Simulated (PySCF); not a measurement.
PySCF input (M06-L/def2-TZVPD):

```python
from pyscf import gto, scf, dft

mol = gto.M(
    atom='''
    C    -0.05597168    1.17374823   -0.34374154
    O    -0.24944197    0.11586462    0.47547716
    C     0.18257024   -1.13520039   -0.03911133
    H     0.70352290    1.10180967   -1.11412819
    H    -0.33963666    2.12104925    0.08788748
    H     0.00612759   -1.87648924    0.73690867
    H    -0.38403480   -1.39909118   -0.93654013
    H     1.24996536   -1.10548243   -0.28082782
    ''',
    basis='def2-tzvpd',
    charge=0,
    spin=1,
    verbose=4,
)

mf = dft.UKS(mol, xc='m06l').density_fit(auxbasis='def2-universal-jkfit')
mf.grids.level = 4
mf.conv_tol = 1e-9
mf.max_cycle = 100
mf.max_memory = 1500
mf.kernel()
if not mf.converged:
    mf = mf.newton()
    mf.kernel(mf.make_rdm1())
for _ in range(2):
    mo, _, stable, _ = mf.stability(return_status=True)
    if stable:
        break
    mf.kernel(mf.make_rdm1(mo, mf.mo_occ))
mf.analyze()
```

Output:

```
PySCF version 2.14.0

[INPUT] verbose = 4
[INPUT] num. atoms = 8
[INPUT] num. electrons = 25
[INPUT] charge = 0
[INPUT] spin (= nelec alpha-beta = 2S) = 1
[INPUT] symmetry False subgroup None
[INPUT] Mole.unit = angstrom
[INPUT] Symbol           X                Y                Z      unit          X                Y                Z       unit  Magmom
[INPUT]  1 C     -0.055971680000   1.173748230000  -0.343741540000 AA   -0.105771145932   2.218062693893  -0.649577368236 Bohr   0.0
[INPUT]  2 O     -0.249441970000   0.115864620000   0.475477160000 AA   -0.471377007272   0.218952399327   0.898521610886 Bohr   0.0
[INPUT]  3 C      0.182570240000  -1.135200390000  -0.039111330000 AA    0.345007752096  -2.145217833599  -0.073909702067 Bohr   0.0
[INPUT]  4 H      0.703522900000   1.101809670000  -1.114128190000 AA    1.329465603360   2.082118517697  -2.105397146757 Bohr   0.0
[INPUT]  5 H     -0.339636660000   2.121049250000   0.087887480000 AA   -0.641820269262   4.008202179214   0.166083266978 Bohr   0.0
[INPUT]  6 H      0.006127590000  -1.876489240000   0.736908670000 AA    0.011579466904  -3.546050739293   1.392555565117 Bohr   0.0
[INPUT]  7 H     -0.384034800000  -1.399091180000  -0.936540130000 AA   -0.725720594302  -2.643899153495  -1.769804350365 Bohr   0.0
[INPUT]  8 H      1.249965360000  -1.105482430000  -0.280827820000 AA    2.362092195593  -2.089059028219  -0.530687667959 Bohr   0.0

nuclear repulsion = 77.4101874996309
number of shells = 65
number of NR pGTOs = 214
number of NR cGTOs = 159
basis = def2-tzvpd
ecp = {}

******** <class 'pyscf.df.df_jk.DFUKS'> ********
method = DFUKS
initial guess = minao
damping factor = 0
level_shift factor = 0
DIIS = <class 'pyscf.scf.diis.CDIIS'>
diis_start_cycle = 1
diis_space = 8
diis_damp = 0
SCF conv_tol = 1e-09
SCF conv_tol_grad = None
SCF max_cycles = 100
direct_scf = False
number electrons alpha = 13  beta = 12
XC library pyscf.dft.libxc version 7.1.2
    S. Lehtola, C. Steigemann, M. J. T. Oliveira, and M. A. L. Marques,  SoftwareX 7, 1–5 (2018)
XC functionals = m06l
    Y. Zhao and D. G. Truhlar,  J. Chem. Phys. 125, 194101 (2006)
    Y. Zhao and D. G. Truhlar,  J. Chem. Phys. 125, 194101 (2006)
    Y. Zhao and D. G. Truhlar,  Theor. Chem. Acc. 120, 215 (2008)
radial grids:
    Treutler-Ahlrichs [JCP 102, 346 (1995); DOI:10.1063/1.469408] (M4) radial grids

becke partition: Becke, JCP 88, 2547 (1988); DOI:10.1063/1.454033
pruning grids: <function nwchem_prune>
grids dens level: 4
symmetrized grids: False
atomic radii adjust function: <function treutler_atomic_radii_adjust>
small_rho_cutoff = 0
Set gradient conv threshold to 3.16228e-05
tot grids = 164016
init E= -154.491680198925
  alpha nocc = 13  HOMO = -0.172362397773163  LUMO = 0.00331599995712247
  beta  nocc = 12  HOMO = -0.381722626599851  LUMO = -0.172362397773167
[...]
  beta  nocc = 12  HOMO = -0.283457408334554  LUMO = -0.0637131798158244
  HOMO = -0.138502256154  LUMO = -0.0637131798158  gap/eV = 2.03511
Extra cycle  E= -154.396968771698  delta_E= -1.98e-11  |g|= 3.89e-06  |ddm|= 4.32e-05
converged SCF energy = -154.396968771698  <S^2> = 0.75537757  2S+1 = 2.0053704
uhf_internal: lowest eigs of H = [0.88491886 0.89366388 0.90242767]
<class 'pyscf.df.df_jk.DFUKS'> wavefunction is stable in the internal stability analysis
**** SCF Summaries ****
Total Energy =                        -154.396968771698170
Nuclear Repulsion Energy =              77.410187499630894
One-electron Energy =                 -362.011642301018298
Two-electron Energy =                  130.204486029689235
Two-electron Coulomb Energy =          151.487741256167652
DFT Exchange-Correlation Energy =      -21.283255226478424
HOMO-LUMO gap [eV] =                     2.035114426321941
**** MO energy ****
                             alpha | beta                alpha | beta
MO #1   energy= -19.0054076838503  | -18.9995765211112  occ= 1 | 1
MO #2   energy= -10.1026383576687  | -10.1028054390581  occ= 1 | 1
MO #3   energy= -10.0851279599221  | -10.0733230627993  occ= 1 | 1
MO #4   energy= -1.04183383570336  | -1.02873558879388  occ= 1 | 1
MO #5   energy= -0.695819581203111 | -0.684885431394953 occ= 1 | 1
MO #6   energy= -0.596750580231941 | -0.571716949612753 occ= 1 | 1
MO #7   energy= -0.463936740810402 | -0.453534327149373 occ= 1 | 1
MO #8   energy= -0.452657825147615 | -0.443962681438892 occ= 1 | 1
MO #9   energy= -0.433078910087502 | -0.422421189878609 occ= 1 | 1
MO #10  energy= -0.363241208909312 | -0.355901920552281 occ= 1 | 1
MO #11  energy= -0.31996122001864  | -0.301982448127983 occ= 1 | 1
MO #12  energy= -0.30219941758032  | -0.283457408334554 occ= 1 | 1
MO #13  energy= -0.138502256154169 | -0.0637131798158244 occ= 1 | 0
MO #14  energy= 0.010892684595234  | 0.0102860536128588 occ= 0 | 0
MO #15  energy= 0.0345512269745504 | 0.0391736479060246 occ= 0 | 0
MO #16  energy= 0.045890000277281  | 0.0479057409635993 occ= 0 | 0
MO #17  energy= 0.0631698980723701 | 0.0601876393121801 occ= 0 | 0
MO #18  energy= 0.0665124028197773 | 0.0699941903241561 occ= 0 | 0
MO #19  energy= 0.0817780828080531 | 0.0829666917651722 occ= 0 | 0
MO #20  energy= 0.0978828847745007 | 0.0974869334330011 occ= 0 | 0
MO #21  energy= 0.106658492275578  | 0.106733637545239  occ= 0 | 0
MO #22  energy= 0.12063797707953   | 0.120250700816532  occ= 0 | 0
MO #23  energy= 0.149359412960011  | 0.146529689593489  occ= 0 | 0
MO #24  energy= 0.151256875977647  | 0.155241160401681  occ= 0 | 0
MO #25  energy= 0.164533149569043  | 0.167668035023022  occ= 0 | 0
MO #26  energy= 0.18446993766949   | 0.182892482937009  occ= 0 | 0
MO #27  energy= 0.204169343466519  | 0.198767243506422  occ= 0 | 0
MO #28  energy= 0.207747101826531  | 0.206324354691409  occ= 0 | 0
MO #29  energy= 0.210984682198671  | 0.210270281020996  occ= 0 | 0
MO #30  energy= 0.221160572023999  | 0.226896795146875  occ= 0 | 0
MO #31  energy= 0.226505888170901  | 0.229831873027699  occ= 0 | 0
MO #32  energy= 0.247303924378115  | 0.242059150759622  occ= 0 | 0
MO #33  energy= 0.250579532323043  | 0.259653793236984  occ= 0 | 0
MO #34  energy= 0.25607196760581   | 0.260891106915385  occ= 0 | 0
MO #35  energy= 0.274360312770095  | 0.271662695038464  occ= 0 | 0
MO #36  energy= 0.280097296359864  | 0.276848999394085  occ= 0 | 0
MO #37  energy= 0.28828089425396   | 0.284123454541088  occ= 0 | 0
MO #38  energy= 0.298681960599972  | 0.301110110895002  occ= 0 | 0
MO #39  energy= 0.312858748226214  | 0.306442916957468  occ= 0 | 0
MO #40  energy= 0.321901178079155  | 0.32321503629817   occ= 0 | 0
MO #41  energy= 0.336103014821604  | 0.330218462870745  occ= 0 | 0
MO #42  energy= 0.340375544664769  | 0.348270643279111  occ= 0 | 0
MO #43  energy= 0.354258616189565  | 0.351160099560699  occ= 0 | 0
MO #44  energy= 0.366581121931802  | 0.366170640383232  occ= 0 | 0
MO #45  energy= 0.37037423895847   | 0.373013831570475  occ= 0 | 0
MO #46  energy= 0.382879306965829  | 0.383122816036079  occ= 0 | 0
MO #47  energy= 0.387397327237908  | 0.387879881229266  occ= 0 | 0
MO #48  energy= 0.398961058778391  | 0.398791163461068  occ= 0 | 0
MO #49  energy= 0.420270151412604  | 0.421707460677922  occ= 0 | 0
MO #50  energy= 0.439616821282762  | 0.438248573217397  occ= 0 | 0
MO #51  energy= 0.452841796316923  | 0.455320698359708  occ= 0 | 0
MO #52  energy= 0.457841764170621  | 0.456250768401957  occ= 0 | 0
MO #53  energy= 0.466491625161688  | 0.464993445503731  occ= 0 | 0
MO #54  energy= 0.490075653576891  | 0.489251755245316  occ= 0 | 0
MO #55  energy= 0.509617665951293  | 0.508854392283848  occ= 0 | 0
MO #56  energy= 0.532484486277845  | 0.542311235310255  occ= 0 | 0
MO #57  energy= 0.576555496209246  | 0.56985016757518   occ= 0 | 0
MO #58  energy= 0.581403589298604  | 0.585051429794611  occ= 0 | 0
MO #59  energy= 0.594317713358217  | 0.591207202814871  occ= 0 | 0
MO #60  energy= 0.624717581930845  | 0.623877632994572  occ= 0 | 0
MO #61  energy= 0.650590464963411  | 0.642154444836692  occ= 0 | 0
MO #62  energy= 0.670322672837901  | 0.668901392977484  occ= 0 | 0
MO #63  energy= 0.690802699751192  | 0.681914562660896  occ= 0 | 0
MO #64  energy= 0.705078366208616  | 0.695446567482829  occ= 0 | 0
MO #65  energy= 0.719714372749103  | 0.715488062041698  occ= 0 | 0
MO #66  energy= 0.730385057363624  | 0.72226729583077   occ= 0 | 0
MO #67  energy= 0.763034004438542  | 0.758021545414249  occ= 0 | 0
MO #68  energy= 0.776325464614306  | 0.776020677871804  occ= 0 | 0
MO #69  energy= 0.788849659898041  | 0.787336424804291  occ= 0 | 0
MO #70  energy= 0.856974352130327  | 0.857921576758578  occ= 0 | 0
MO #71  energy= 0.863243199208319  | 0.859475019898463  occ= 0 | 0
MO #72  energy= 0.906262412834604  | 0.902744797804829  occ= 0 | 0
MO #73  energy= 0.927875246805858  | 0.925779057378268  occ= 0 | 0
MO #74  energy= 0.981667084014635  | 0.984956841123751  occ= 0 | 0
MO #75  energy= 1.01874898237988   | 1.01865050297729   occ= 0 | 0
MO #76  energy= 1.05334998319511   | 1.05266939177532   occ= 0 | 0
MO #77  energy= 1.07993038932723   | 1.07748292147613   occ= 0 | 0
MO #78  energy= 1.11928906483278   | 1.12520055482435   occ= 0 | 0
MO #79  energy= 1.14100087878809   | 1.13882527714146   occ= 0 | 0
MO #80  energy= 1.16486198526937   | 1.16769333827976   occ= 0 | 0
MO #81  energy= 1.18031610203058   | 1.17931210420895   occ= 0 | 0
MO #82  energy= 1.2132735252979    | 1.21675661747777   occ= 0 | 0
MO #83  energy= 1.24455452615172   | 1.24828932493276   occ= 0 | 0
MO #84  energy= 1.58131016876972   | 1.58044962547377   occ= 0 | 0
MO #85  energy= 1.58922854923383   | 1.5949350352399    occ= 0 | 0
MO #86  energy= 1.63159483230231   | 1.62552324338886   occ= 0 | 0
MO #87  energy= 1.67765186089905   | 1.6960762799553    occ= 0 | 0
MO #88  energy= 1.73026978123792   | 1.73584862260782   occ= 0 | 0
MO #89  energy= 1.75362126033007   | 1.75235961214689   occ= 0 | 0
MO #90  energy= 1.76714892790964   | 1.76029611065586   occ= 0 | 0
MO #91  energy= 1.80905927873236   | 1.80157836703097   occ= 0 | 0
MO #92  energy= 1.847155775182     | 1.84249388610798   occ= 0 | 0
MO #93  energy= 1.87205735936479   | 1.846043628787     occ= 0 | 0
MO #94  energy= 1.94724236514144   | 1.94740130178216   occ= 0 | 0
MO #95  energy= 1.97380014936485   | 1.96884877367484   occ= 0 | 0
MO #96  energy= 1.98712569878795   | 1.97894879100802   occ= 0 | 0
MO #97  energy= 2.04553567262507   | 2.03984894784746   occ= 0 | 0
MO #98  energy= 2.07043082420134   | 2.07012755685906   occ= 0 | 0
MO #99  energy= 2.1345503479367    | 2.13517471612345   occ= 0 | 0
MO #100 energy= 2.17227342715447   | 2.15430861096984   occ= 0 | 0
MO #101 energy= 2.19244252359749   | 2.18341572825347   occ= 0 | 0
MO #102 energy= 2.22716396428379   | 2.2257643222653    occ= 0 | 0
MO #103 energy= 2.37790446645215   | 2.37481293385278   occ= 0 | 0
MO #104 energy= 2.41716175377157   | 2.40385121642965   occ= 0 | 0
```
